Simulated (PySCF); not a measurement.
# NH3 (ammonia): revPBE/def2-TZVPPD

What is the energy change on altering one bond length of NH3 (ammonia) at revPBE/def2-TZVPPD? The job is set up through a Python script.

The calculation is run with PySCF 2.14.0.

4 further runs of the same task are left out: 4 set aside as unsound or not needed.

## Step 1: Starting point

The species is NH3 (4 atoms), meant as a singlet with charge 0. SMILES: `N`. The coordinates come from a GFN2-xTB relaxation.

Bond lengths: N1–H2 1.013 Å, N1–H3 1.013 Å, N1–H4 1.013 Å. Angles: H2–N1–H3 107.7°, H2–N1–H4 107.7°, H3–N1–H4 107.7°.

## Step 2: The energy at revPBE/def2-TZVPPD

mol.xyz reads:

```xyz
4

N     -0.068160     0.242830     0.108060
H      0.491930    -0.300470     0.753380
H     -0.891960    -0.300620    -0.118350
H      0.468190     0.358250    -0.743090
```

run.py reads:

```python
from pyscf import gto, dft

mol = gto.Mole()
mol.atom = 'mol.xyz'
mol.basis = 'def2-tzvppd'
mol.max_memory = 1860
mol.verbose = 4
mol.charge = 0
mol.build()

calc0 = dft.RKS(mol, xc='revpbe')
calc0.conv_tol = 1e-10
calc0.grids.level = 5
calc0.kernel()
if not calc0.converged:
    calc0 = calc0.newton().run(calc0.mo_coeff, calc0.mo_occ)

etot = calc0.e_tot
print('E(%s) = %.9f' % ('REVPBE', etot))
```

Started as:

```bash
$ OMP_NUM_THREADS=1 python run.py
```

The program printed:

```text
PySCF version 2.14.0

[INPUT] num. atoms = 4
[INPUT] num. electrons = 10
[INPUT] charge = 0
[INPUT] spin (= nelec alpha-beta = 2S) = 0
[INPUT] symmetry False subgroup None
[INPUT] Mole.unit = angstrom
[INPUT] Symbol           X                Y                Z      unit          X                Y                Z       unit  Magmom
[INPUT]  1 N     -0.068160000000   0.242830000000   0.108060000000 AA   -0.128803732650   0.458882194828   0.204203805021 Bohr   0.0
[INPUT]  2 H      0.491930000000  -0.300470000000   0.753380000000 AA    0.929612972457  -0.567806008648   1.423681867725 Bohr   0.0
[INPUT]  3 H     -0.891960000000  -0.300620000000  -0.118350000000 AA   -1.685560114067  -0.568089467567  -0.223649086842 Bohr   0.0
[INPUT]  4 H      0.468190000000   0.358250000000  -0.743090000000 AA    0.884750874260   0.676994384125  -1.404236585903 Bohr   0.0

nuclear repulsion = 11.9453068760726
number of shells = 34
number of NR pGTOs = 109
number of NR cGTOs = 88
basis = def2-tzvppd
ecp = {}

******** <class 'pyscf.dft.rks.RKS'> ********
method = RKS
initial guess = minao
damping factor = 0
level_shift factor = 0
DIIS = <class 'pyscf.scf.diis.CDIIS'>
diis_start_cycle = 1
diis_space = 8
diis_damp = 0
SCF conv_tol = 1e-10
SCF conv_tol_grad = None
SCF max_cycles = 50
direct_scf = True
direct_scf_tol = 1e-13
XC library pyscf.dft.libxc version 7.0.0
    S. Lehtola, C. Steigemann, M. J.T. Oliveira, and M. A.L. Marques.,  SoftwareX 7, 1–5 (2018)
XC functionals = revpbe
    Y. Zhang and W. Yang.,  Phys. Rev. Lett. 80, 890 (1998)
    J. P. Perdew, K. Burke, and M. Ernzerhof.,  Phys. Rev. Lett. 77, 3865 (1996)
    J. P. Perdew, K. Burke, and M. Ernzerhof.,  Phys. Rev. Lett. 78, 1396 (1997)
radial grids:
    Treutler-Ahlrichs [JCP 102, 346 (1995); DOI:10.1063/1.469408] (M4) radial grids

becke partition: Becke, JCP 88, 2547 (1988); DOI:10.1063/1.454033
pruning grids: <function nwchem_prune>
grids dens level: 5
symmetrized grids: False
atomic radii adjust function: <function treutler_atomic_radii_adjust>
small_rho_cutoff = 0
Set gradient conv threshold to 1e-05
Initial guess from minao.
tot grids = 112736
init E= -56.4613927662117
  HOMO = -0.318264291094088  LUMO = -0.0263200303067279  gap/eV = 7.94421
cycle= 1 E= -56.5222290893816  delta_E= -0.0608  |g|= 0.459  |ddm|= 1.12
  HOMO = -0.106806448604019  LUMO = 0.00514667406711311  gap/eV = 3.04640
cycle= 2 E= -56.3844306649445  delta_E= 0.138  |g|= 0.894  |ddm|= 0.715
  HOMO = -0.226382483686045  LUMO = -0.0142634932305228  gap/eV = 5.77205
cycle= 3 E= -56.5694402776113  delta_E= -0.185  |g|= 0.0175  |ddm|= 0.492
  HOMO = -0.221983484395857  LUMO = -0.0127150149719242  gap/eV = 5.69449
cycle= 4 E= -56.5695075981667  delta_E= -6.73e-05  |g|= 0.00552  |ddm|= 0.0203
  HOMO = -0.221876122932542  LUMO = -0.0130322702670185  gap/eV = 5.68293
cycle= 5 E= -56.5695140667503  delta_E= -6.47e-06  |g|= 0.000631  |ddm|= 0.00331
  HOMO = -0.22200746327902  LUMO = -0.0130662978197336  gap/eV = 5.68558
cycle= 6 E= -56.5695141687135  delta_E= -1.02e-07  |g|= 4.87e-05  |ddm|= 0.000637
  HOMO = -0.221997652652924  LUMO = -0.0130646079154744  gap/eV = 5.68536
cycle= 7 E= -56.5695141693599  delta_E= -6.46e-10  |g|= 1.19e-06  |ddm|= 3.15e-05
  HOMO = -0.221997332341246  LUMO = -0.0130645335396977  gap/eV = 5.68535
cycle= 8 E= -56.5695141693603  delta_E= -4.12e-13  |g|= 2.32e-07  |ddm|= 5.71e-06
  HOMO = -0.22199745127412  LUMO = -0.0130645547701604  gap/eV = 5.68535
Extra cycle  E= -56.5695141693596  delta_E= 6.68e-13  |g|= 4.11e-07  |ddm|= 3.9e-07
converged SCF energy = -56.5695141693596
E(REVPBE) = -56.569514169
```

It took 6 s on 1 thread of Arm Neoverse V1, shared host; peak memory 0.4 GiB.

## Step 3: The distorted shape at the same level

input.py reads:

```python
from pyscf import gto, dft

mol = gto.M(
    atom='''
N       -0.336352       0.185116       0.533663
H        0.223738      -0.358184       1.178983
H       -1.160152      -0.358334       0.307253
H        0.468190       0.358250      -0.743090
''',
    max_memory=1860,
    verbose=3,
    spin=0,
    basis='def2-tzvppd',
    charge=0,
)

calc0 = dft.RKS(mol, xc='revpbe')
calc0.grids.level = 5
calc0.conv_tol = 1e-10
calc0.kernel()
if not calc0.converged:
    calc0 = calc0.newton().run(calc0.mo_coeff, calc0.mo_occ)

e_final = calc0.e_tot
print('Final energy', e_final)
```

Started as:

```bash
$ OMP_NUM_THREADS=1 python input.py
```

The program printed:

```text
converged SCF energy = -56.4914689666302
Final energy -56.49146896663023
```

It took 6.3 s on 1 thread of Arm Neoverse V1, shared host; peak memory 0.4 GiB.

## Step 4: Results

Level: revPBE/def2-TZVPPD.

| quantity | value |
| --- | --- |
| first shape: total energy | -56.56951 Eh |
| first shape: dipole moment | 1.41 D |
| first shape: HOMO energy | -6.04 eV |
| first shape: LUMO energy | -0.36 eV |
| first shape: HOMO–LUMO gap | 5.69 eV |
| distorted shape: total energy | -56.49147 Eh |
| distorted shape: dipole moment | 1.30 D |
| distorted shape: HOMO energy | -6.09 eV |
| distorted shape: LUMO energy | -2.18 eV |
| distorted shape: HOMO–LUMO gap | 3.92 eV |
| energy change with the N1–H4 bond stretched from 1.013 to 1.519 Å | 2.124 eV |

**Reading.** One bond (distorted shape) is far stretched, which a spin-restricted single reference describes badly; a broken-symmetry solution may lie lower. With the N1–H4 bond stretched from 1.013 to 1.519 Å the energy rises by 2.12 eV (49 kcal/mol). The first shape isn't relaxed at this level, so the change isn't measured from a minimum. A restricted reference can't describe the breaking bond well at this length. Mulliken charges (distorted shape) run from -0.30 on N1 to +0.12 on H4; in a basis this large or diffuse they mean little.
